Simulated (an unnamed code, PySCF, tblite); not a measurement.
# How well does each level of theory give the band gap of cubic BN?

Reference value: 6.2 eV (measured, 300 K, no zero-point or thermal correction; as tabulated in arXiv:1206.3780).

```json
[
 {"level (code)": "GFN2-xTB (tblite)", "value (eV)": "6.67", "cell (Å³/atom)": "6.04"},
 {"level (code)": "LDA (unnamed code)", "value (eV)": "4.36 (indirect)", "cell (Å³/atom)": "5.91"},
 {"level (code)": "PBE (unnamed code)", "value (eV)": "[?]", "cell (Å³/atom)": "5.91"},
 {"level (code)": "PBEsol (unnamed code)", "value (eV)": "4.29 (indirect)", "cell (Å³/atom)": "5.91"},
 {"level (code)": "PBEsol-D3(BJ) (unnamed code)", "value (eV)": "4.31 (indirect)", "cell (Å³/atom)": "5.80"},
 {"level (code)": "r²SCAN+rVV10 (unnamed code)", "value (eV)": "4.96 (indirect)", "cell (Å³/atom)": "5.86"},
 {"level (code)": "B3LYP (VWN-RPA form) (unnamed code)", "value (eV)": "6.54 (indirect)", "cell (Å³/atom)": "5.91"},
 {"level (code)": "r²SCANh (unnamed code)", "value (eV)": "[?]", "cell (Å³/atom)": "5.91"},
 {"level (code)": "Hartree–Fock (unnamed code)", "value (eV)": "[?]", "cell (Å³/atom)": "5.91"},
 {"level (code)": "G0W0@Hartree–Fock (PySCF)", "value (eV)": "8.20 ± 0.1", "cell (Å³/atom)": "5.91"},
 {"level (code)": "G0W0@HSE06 (unnamed code)", "value (eV)": "[?]", "cell (Å³/atom)": "5.91"},
 {"level (code)": "QSGW@PBE (PySCF)", "value (eV)": "7.00 ± 0.2", "cell (Å³/atom)": "5.91"}
]
```

Some entries are withheld; supply them.


- PBE (unnamed code), value (eV): 4.47 (indirect)
- r²SCANh (unnamed code), value (eV): 5.74 (indirect)
- Hartree–Fock (unnamed code), value (eV): 13.72 (indirect)
- G0W0@HSE06 (unnamed code), value (eV): 6.91 (indirect)

Differences against the reference: GFN2-xTB +0.47 eV, LDA -1.84 eV, PBE -1.73 eV, PBEsol -1.91 eV, PBEsol-D3(BJ) -1.89 eV, r²SCAN+rVV10 -1.24 eV, B3LYP (VWN-RPA form) +0.34 eV, r²SCANh -0.46 eV, Hartree–Fock +7.52 eV, G0W0@Hartree–Fock +2.00 eV, G0W0@HSE06 +0.71 eV, QSGW@PBE +0.80 eV.

Leaving aside GFN2-xTB (doubt noted below): Once the reference is moved by up to 0.43 eV (a margin picked here for doubts on the reference and the settings, and for temperature and zero-point motion) and values within 0.03 eV count as equal, the nearest can be B3LYP (VWN-RPA form) (+0.34 eV) or r²SCANh (-0.46 eV). Among them Hartree–Fock (+7.52 eV) misses by most.

Density-functional gaps are differences of (generalised) Kohn–Sham levels of a static lattice; semilocal ones lie below quasiparticle gaps as a rule. Measured gaps hold zero-point and thermal shifts unless a correction is named.  A ± on a computed value is a rough bar: the spread of its extrapolation, a floor set from checks against published values, or a statistical error. GFN2-xTB: the gap is read on the k mesh or supercell of the run alone and can be too large. GFN2-xTB: the method was fitted mainly to molecules. G0W0@HSE06: GW on a hybrid start was not checked against another program. Values are at the measured cell; GFN2-xTB at the level's own equilibrium cell; PBEsol-D3(BJ) at the level's own relaxed cell; r²SCAN+rVV10 at the level's own relaxed cell. Cutoffs and k meshes differ between the levels. The unnamed code's density-functional and Hartree–Fock values are scalar-relativistic unless marked +SOC, with PAW data made under PBE.

Differences are worked out from the printed values.
